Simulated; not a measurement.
# BHO (singlet): trial inputs and their diagnosis at distance B1–O2 = 1.677 Å

2 inputs are run for BHO (singlet) as typed; the log has to tell whether the result can be used and what must change.

Computed with an electronic-structure code, Gaussian basis. Level: the settings change from run to run.

33 further runs of the same task are left out: 6 for a known fault of the program, 18 that didn't finish, 9 set aside as unsound or not needed.

## Step 1: The system

The geometry derives from a PBE0/def2-TZVP stationary point (not a proven minimum). One bond is set to the value named and the two fragments are kept rigid.

3 atoms, charge 0, spin multiplicity 1.

Atoms are counted from 1 here; the program's logs count them from 0.

Bond lengths: B1–O2 1.677 Å, B1–H3 1.173 Å. Angles: O2–B1–H3 180.0°.

## Step 2: Attempt 1

File in.yaml:

```yaml
crystal:
  periodic: [false, false, false]
  atoms:
    - {symbol: B, position_ang: [0.000000, 0.000000, 0.168098]}
    - {symbol: O, position_ang: [0.000000, 0.000000, -1.508902]}
    - {symbol: H, position_ang: [0.000000, 0.000000, 1.340805]}
basis:
  gaussian: {orbitals: cc-pVDZ}
magnetization: {spin_polarized: false, initial_magnetization: 1}
correlation: {active_space: {window: {electrons: 2, orbitals: 5}}}
output: {forces: true}
```

Started as:

```console
dft run in.yaml --threads 1 --pin off --events-out ev --progress --plain --max-ram 2393MiB
```

Standard output:

```text
Error: a molecule whose nuclei and cores have a total charge of 14 cannot have a net charge of 0 together with 1 unpaired electrons
```

Wall time 0.03 s (1 thread of Intel Xeon Platinum 8259CL at 2.50GHz, shared host).

Diagnosis: The run was refused. The number of unpaired electrons doesn't fit the electron count. To mend it, make charge and initial_magnetization agree.

## Step 3: Attempt 2

File in.yaml:

```yaml
crystal:
  periodic: [false, false, false]
  atoms:
    - {symbol: B, position_ang: [0.050000, 0.000000, -1.508902]}
    - {symbol: O, position_ang: [0.000000, 0.000000, -1.508902]}
    - {symbol: H, position_ang: [0.000000, 0.000000, 1.340805]}
basis:
  gaussian: {orbitals: 6-31G}
correlation: {method: sc_nevpt2, electrons: valence, active_space: {window: {electrons: 2, orbitals: 3}}}
scf: {lower_state_search: off}
```

Same command.

Standard output (excerpt; [...] marks lines left out):

```text
Functional definition: HF
  name "HF"
  cite "Fock, Z. Phys. 61, 126 (1930) doi:10.1007/BF01340294"
  parent pbe
[...]
236 factors; integrals over basis functions are off by at most 2.2e-4 eV
[...]
a density is far from that of the atoms, so the factors are made again for it
275 factors; integrals over basis functions are off by at most 4.9e-6 eV
[...]
mean field 6023.80291587 eV, 221.3706740780 hartree, gradient 9.4e-7 eV, S^2 0.000000; 1 other end points of the search recorded, 0 dependent functions left out
reference 6023.80291587 eV, 221.3706740780 hartree; 7, 7 occupied and 13, 13 virtual orbitals, 275 factors
state 6023.26982973 eV, 221.3510835237 hartree
state 6023.26982973 eV, 221.3510835237 hartree; corrected 6022.29660837 eV, 221.3153182985 hartree
Total energy: 6022.29660837 eV, 221.3153182985 hartree
Checks for a lower state left out: stability, starts, cluster_reference, orbital_swaps, neighbouring_geometries, increment
```

Run time: 0.33 s. Hardware: 1 thread of Intel Xeon Platinum 8259CL at 2.50GHz, shared host.

Diagnosis: The run converged, which proves nothing about the input. One atom lies on top of another. The shortest distance is 0.05 Å, against 1.17 Å in the geometry of step 1. Its energy belongs to another geometry. Cure: restore its position.

## Step 4: Summary

```tsv
attempt	level	ended	cause	time
1	CASSCF(2,5)/cc-pVDZ	refused	the number of unpaired electrons doesn't fit the electron count	0.03 s
2	NEVPT2(2,3)/6-31G	converged	one atom lies on top of another	0.33 s
```

1 refused, 1 converged. The input that converges on a wrong geometry or spin is the dangerous one: no error points at it, so geometry and ⟨S²⟩ have to be checked.
